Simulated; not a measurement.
With the unnamed program at the r²SCAN+D4 level (PAW), Te₂Pt in the trigonal phase (P-3m1; Te on 2d, Pt on 1a) relaxes to a = 4.043 Å, c = 5.320 Å. Te has 3 nearest neighbours from 2.70 Å (trigonal pyramidal); Pt has 6 nearest neighbours from 2.70 Å (octahedral). Against the elements it lies at -0.43 eV/atom, with no fitted shifts.

Electronic character: metallic (no gap). Gap from r²SCAN+D4 with spin–orbit coupling: none (metallic).

An equation-of-state fit gives a bulk modulus of 39.0 GPa. The relaxed-ion elastic constants in GPa are C11 = 161, C12 = 51.3, C13 = 30.0, C14 = -16.9, C33 = 42.8, C44 = 29.5. The elastic constants imply a Debye temperature near 208 K. The highest mode at Γ lies at 5.09 THz. Bader charges are Te +0.22, Pt -0.44 e.

Measured, for comparison: a (Å) 4.026 [temperature not stated; as given in arXiv:2312.15371] against 4.043; c (Å) 5.221 [temperature not stated; as given in arXiv:2312.15371] against 5.320. The calculation is for a static lattice.

The cell was relaxed with r²SCAN+D4 under the symmetry of its start; of distortions, only those at the zone centre were tested. The run is not spin-polarised. As this level gives no gap, shear constants depend on the k-mesh and smearing (Fermi–Dirac, 0.1 eV here). As this level gives no gap, phonon frequencies hold no LO–TO term and depend on the k-mesh and smearing (Fermi–Dirac, 0.1 eV here). The references are the lowest solids computed at this level, not always the standard phases. Scalar-relativistic: spin–orbit coupling is off unless named, which matters more the heavier the elements.

Potentials: the later of the program's two PAW sets.
